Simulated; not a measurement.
# C₂HFS (SMILES FC#CS): single points off equilibrium

How do the functionals fare away from a minimum? The structure is a structure displaced at random from a GFN2-xTB minimum.

Program: an electronic-structure code, Gaussian basis. Level of theory: single points in def2-TZVPP. These are calculated values, not measurements.

Cores are frozen in the correlated methods.

**1. The system as given**

SMILES `FC#CS`, 5 atoms, charge 0, spin multiplicity 1.

Atoms are counted from 1 here; the program's logs count them from 0.

Bond lengths: F1–C2 1.293 Å, C2–C3 1.197 Å, C3–S4 1.702 Å, S4–H5 1.335 Å. Angles: F1–C2–C3 171.4°, C2–C3–S4 168.3°, C3–S4–H5 93.6°.

Geometry (Å):

```tsv
atom	x (Å)	y (Å)	z (Å)
F1	1.5371	-1.4106	1.3519
C2	0.6677	-0.8264	0.5939
C3	-0.0712	-0.1326	-0.0434
S4	-1.2564	0.5518	-1.0559
H5	-0.8566	1.8034	-0.8174
```

**2. CCSD(T)/def2-TZVPP**

Contents of run/in.yaml:

```yaml
crystal:
  periodic: [false, false, false]
  atoms:
    - {symbol: F, position_ang: [1.537100, -1.410600, 1.351900]}
    - {symbol: C, position_ang: [0.667700, -0.826400, 0.593900]}
    - {symbol: C, position_ang: [-0.071200, -0.132600, -0.043400]}
    - {symbol: S, position_ang: [-1.256400, 0.551800, -1.055900]}
    - {symbol: H, position_ang: [-0.856600, 1.803400, -0.817400]}
basis:
  gaussian: {orbitals: def2-TZVPP}
correlation: {method: ccsd_t}
output: {forces: true}
```

The command line of these runs was not kept.

Output (excerpt; [...] marks lines left out):

```text
Functional definition: HF
  name "HF"
  cite "Fock, Z. Phys. 61, 126 (1930) doi:10.1007/BF01340294"
  parent pbe
[...]
925 factors; integrals over basis functions are off by at most 9.6e-4 eV
[...]
mean field -15599.18837659 eV, -573.2595993300 hartree, gradient 1.9e-6 eV, S^2 0.000000; 0 other end points of the search recorded, 0 dependent functions left out
8 core orbitals not correlated: weight in the atoms' cores, before any rotation towards them, 1.000 or more for the frozen orbitals, at most 0.000 for the correlated occupied ones
reference -15599.18837659 eV, -573.2595993300 hartree; 11, 11 occupied and 130, 130 virtual orbitals, 925 factors
second order -19.52839985 eV of doubles, -0.00000000 eV of singles
cycle   1  -19.41411039 eV  change    1.1e-1 eV  update   1.1e-1
[...]
cycle  11  -20.04751269 eV  change    1.3e-5 eV  update   4.4e-6
perturbative correction -0.92328961 eV, -0.0339302673 hartree
[...]
Total energy: -15620.15917888 eV, -574.0302620997 hartree
Atom 0 at     1.537100    -1.410600     1.351900 Å, force    -0.320675     0.043972    -0.280700 eV/Å
Atom 1 at     0.667700    -0.826400     0.593900 Å, force     1.198772    -0.577080     1.036428 eV/Å
Atom 2 at    -0.071200    -0.132600    -0.043400 Å, force    -0.850923     0.288681    -0.718348 eV/Å
Atom 3 at    -1.256400     0.551800    -1.055900 Å, force     0.078979     0.064241     0.062501 eV/Å
Atom 4 at    -0.856600     1.803400    -0.817400 Å, force    -0.106153     0.180185    -0.099880 eV/Å
Dipole moment:    -0.021018     0.188183    -0.030473 e Å
```

It took 67 s on 4 threads, shared host; peak memory 1.8 GiB.

**3. PBE0-D4/def2-TZVPP**

run/in.yaml: that of step 2 with these lines changed.

```diff
@@ -10,3 +10,3 @@
   gaussian: {orbitals: def2-TZVPP}
-correlation: {method: ccsd_t}
-output: {forces: true}
+hamiltonian: {xc: pbe0, dispersion: d4}
+output: {forces: true, orbitals: {seedname: orbitals}}
```

The log in run was not kept; the run's report gives a total energy of -15632.866907 eV.

Wall time 1.2 s (4 threads, shared host); peak memory 0.26 GiB.

**4. wB97M-V/def2-TZVPP**

run/in.yaml: that of step 3 with these lines changed.

```diff
@@ -10,3 +10,3 @@
   gaussian: {orbitals: def2-TZVPP}
-hamiltonian: {xc: pbe0, dispersion: d4}
-output: {forces: true, orbitals: {seedname: orbitals}}
+hamiltonian: {xc: {name: wB97M-V}}
+output: {forces: true}
```

The log in run was not kept; the run's report gives a total energy of -15639.808887 eV.

Wall time 3.3 s (4 threads, shared host); peak memory 0.33 GiB.

**5. r2SCAN-D4/def2-TZVPP**

run/in.yaml: that of step 4 with these lines changed.

```diff
@@ -10,3 +10,3 @@
   gaussian: {orbitals: def2-TZVPP}
-hamiltonian: {xc: {name: wB97M-V}}
+hamiltonian: {xc: r2scan, dispersion: d4}
 output: {forces: true}
```

The log in run was not kept; the run's report gives a total energy of -15638.584502 eV.

Run time: 1.8 s. Hardware: 4 threads, shared host; peak memory 0.17 GiB.

**6. PBE-D4/def2-TZVPP**

run/in.yaml: that of step 5 with these lines changed.

```diff
@@ -10,3 +10,3 @@
   gaussian: {orbitals: def2-TZVPP}
-hamiltonian: {xc: r2scan, dispersion: d4}
+hamiltonian: {xc: pbe, dispersion: d4}
 output: {forces: true}
```

Output (excerpt; [...] marks lines left out):

```text
Functional definition: PBE
  name "PBE"
  cite "Perdew, Burke & Ernzerhof, Phys. Rev. Lett. 77, 3865 (1996) doi:10.1103/PhysRevLett.77.3865"
  parent pbe
[...]
859 factors; their error is unknown
[...]
mean field -15632.02773714 eV, -574.4664235711 hartree, gradient 2.7e-5 eV, S^2 0.000000; 0 other end points of the search recorded, 0 dependent functions left out
[...]
reference -15632.02776556 eV, -574.4664246154 hartree; 19, 19 occupied and 130, 130 virtual orbitals, 859 factors
Total energy: -15632.11366791 eV, -574.4695814685 hartree
Atom 0 at     1.537100    -1.410600     1.351900 Å, force    -0.249520    -0.019384    -0.214844 eV/Å
Atom 1 at     0.667700    -0.826400     0.593900 Å, force     1.352551    -0.733820     1.162470 eV/Å
Atom 2 at    -0.071200    -0.132600    -0.043400 Å, force    -1.324137     0.647092    -1.122187 eV/Å
Atom 3 at    -1.256400     0.551800    -1.055900 Å, force     0.218835    -0.478720     0.214656 eV/Å
Atom 4 at    -0.856600     1.803400    -0.817400 Å, force     0.002272     0.584833    -0.040096 eV/Å
Dipole moment:    -0.003098     0.174598    -0.014495 e Å
```

Wall time 0.9 s (4 threads, shared host); peak memory 0.15 GiB.

**7. B97M-V/def2-TZVPP**

run/in.yaml: that of step 6 with these lines changed.

```diff
@@ -10,3 +10,3 @@
   gaussian: {orbitals: def2-TZVPP}
-hamiltonian: {xc: pbe, dispersion: d4}
+hamiltonian: {xc: {name: B97M-V}}
 output: {forces: true}
```

Output (excerpt; [...] marks lines left out):

```text
Functional definition: B97M-V
  name "B97M-V"
  cite "Mardirossian & Head-Gordon, J. Chem. Phys. 142, 074111 (2015) doi:10.1063/1.4907719"
  cite "Becke, J. Chem. Phys. 107, 8554 (1997) doi:10.1063/1.475007"
  cite "Vydrov & Van Voorhis, J. Chem. Phys. 133, 244103 (2010) doi:10.1063/1.3521275"
  # Of w^i u^j: cxij and so on, Table III.
[...]
  gx(w, u) = cx00 + cx01*u + cx02*u^2 + (cx10 + cx11*u)*w
  gss(w, u) = css00 + css02*u^2 + css10*w + (css32*w^3 + css42*w^4)*u^2
  gos(w, u) = cos00 + cos01*u + cos03*u^3 + cos10*w + cos32*w^3*u^2
[...]
      + integral(e_c_pw_mod_opposite_spin*gos(b97_w_opposite, b97_u_opposite)) + vv10(b, c)
859 factors; their error is unknown
[...]
mean field -15637.96382563 eV, -574.6845707993 hartree, gradient 3.7e-5 eV, S^2 0.000000; 0 other end points of the search recorded, 0 dependent functions left out
[...]
reference -15637.96386716 eV, -574.6845723254 hartree; 19, 19 occupied and 130, 130 virtual orbitals, 859 factors
Total energy: -15637.96386716 eV, -574.6845723254 hartree
Atom 0 at     1.537100    -1.410600     1.351900 Å, force    -0.771370     0.353891    -0.669973 eV/Å
Atom 1 at     0.667700    -0.826400     0.593900 Å, force     0.851955    -0.200086     0.734596 eV/Å
Atom 2 at    -0.071200    -0.132600    -0.043400 Å, force    -0.571206    -0.106038    -0.467271 eV/Å
Atom 3 at    -1.256400     0.551800    -1.055900 Å, force     0.619548    -0.275895     0.524964 eV/Å
Atom 4 at    -0.856600     1.803400    -0.817400 Å, force    -0.128927     0.228127    -0.122316 eV/Å
Dipole moment:    -0.006790     0.176856    -0.017600 e Å
```

Wall time 3.1 s (4 threads, shared host); peak memory 0.19 GiB.

**8. revPBE-D4/def2-TZVPP**

run/in.yaml: that of step 7 with these lines changed.

```diff
@@ -10,3 +10,3 @@
   gaussian: {orbitals: def2-TZVPP}
-hamiltonian: {xc: {name: B97M-V}}
+hamiltonian: {xc: {name: revPBE}, dispersion: d4}
 output: {forces: true}
```

Output (excerpt; [...] marks lines left out):

```text
Functional definition: revPBE
  name "revPBE"
  cite "Zhang & Yang, Phys. Rev. Lett. 80, 890 (1998) doi:10.1103/PhysRevLett.80.890"
  cite "Perdew, Burke & Ernzerhof, Phys. Rev. Lett. 77, 3865 (1996) doi:10.1103/PhysRevLett.77.3865"
[...]
859 factors; their error is unknown
[...]
mean field -15638.44412744 eV, -574.7022215654 hartree, gradient 3.3e-5 eV, S^2 0.000000; 0 other end points of the search recorded, 0 dependent functions left out
[...]
reference -15638.44416283 eV, -574.7022228659 hartree; 19, 19 occupied and 130, 130 virtual orbitals, 859 factors
Total energy: -15638.72295012 eV, -574.7124681098 hartree
Atom 0 at     1.537100    -1.410600     1.351900 Å, force    -0.087955    -0.124112    -0.073962 eV/Å
Atom 1 at     0.667700    -0.826400     0.593900 Å, force     1.322810    -0.764286     1.135089 eV/Å
Atom 2 at    -0.071200    -0.132600    -0.043400 Å, force    -1.361412     0.726661    -1.154421 eV/Å
Atom 3 at    -1.256400     0.551800    -1.055900 Å, force     0.124755    -0.437423     0.134810 eV/Å
Atom 4 at    -0.856600     1.803400    -0.817400 Å, force     0.001802     0.599161    -0.041516 eV/Å
Dipole moment:     0.001043     0.169273    -0.010716 e Å
```

Wall time 0.9 s (4 threads, shared host); peak memory 0.15 GiB.

**9. The levels compared**

```tsv
method	RMS force component (eV/Å)	RMS error against CCSD(T) (eV/Å)	angle to CCSD(T) forces (°)	dipole (D)
CCSD(T)	0.543	reference	reference	0.92
PBE0-D4	0.530	0.294	31.8	0.92
wB97M-V	0.310	0.442	54.4	0.90
r2SCAN-D4	0.579	0.209	21.2	0.87
PBE-D4	0.727	0.272	18.3	0.84
B97M-V	0.507	0.339	37.5	0.85
revPBE-D4	0.728	0.292	20.7	0.81
```

Energy less the free neutral atoms in their ground states at the same level (atoms from separate runs):

Differences are taken before rounding.

```tsv
method	rung	energy less atoms (kJ/mol)	from CCSD(T) (kJ/mol)
PBE-D4	GGA	-2023.0	-194.1
revPBE-D4	GGA	-1944.7	-115.8
r2SCAN-D4	meta-GGA	-1917.3	-88.4
B97M-V	meta-GGA	-1913.4	-84.5
PBE0-D4	hybrid	-1931.2	-102.3
wB97M-V	range-separated hybrid	-1915.3	-86.4
Hartree-Fock	wavefunction	-1210.4	+618.5
MP2	wavefunction	-1922.3	-93.3
CCSD	wavefunction	-1772.0	+57.0
CCSD(T)	wavefunction	-1828.9	0
```

Cost and force error (times from a shared host):

```tsv
method	time	RMS force error (eV/Å)
CCSD(T)	67 s	0
PBE0-D4	1.2 s	0.294
wB97M-V	3.3 s	0.442
r2SCAN-D4	1.8 s	0.209
PBE-D4	0.9 s	0.272
B97M-V	3.1 s	0.339
revPBE-D4	0.9 s	0.292
```

**10. Outcome**

```
                                  quantity                                                                                            value
energy less free atoms, CCSD(T)/def2-TZVPP                                                                                   -1828.9 kJ/mol
                       RMS force component                                                             0.310 to 0.728 eV/Å over the methods
                           RMS force error  PBE0-D4 0.294, wB97M-V 0.442, r2SCAN-D4 0.209, PBE-D4 0.272, B97M-V 0.339, revPBE-D4 0.292 eV/Å
                    HOMO and LUMO, PBE0-D4                                                                               -6.96 and -0.11 eV
                             T1 diagnostic                                                                                            0.013
```

**Reading.** Against CCSD(T) the functionals' energies less atoms differ by -194.1 to -84.5 kJ/mol, PBE-D4 by -194.1 kJ/mol. The reference is not at the basis limit: in triple zeta CCSD(T) underbinds, which counts against methods that bind more; the gaps are no ranking. On forces the order runs from r2SCAN-D4 to wB97M-V. Frozen-core CCSD(T) forces in triple zeta carry basis errors of their own, and this is one geometry, so small gaps rank nothing.
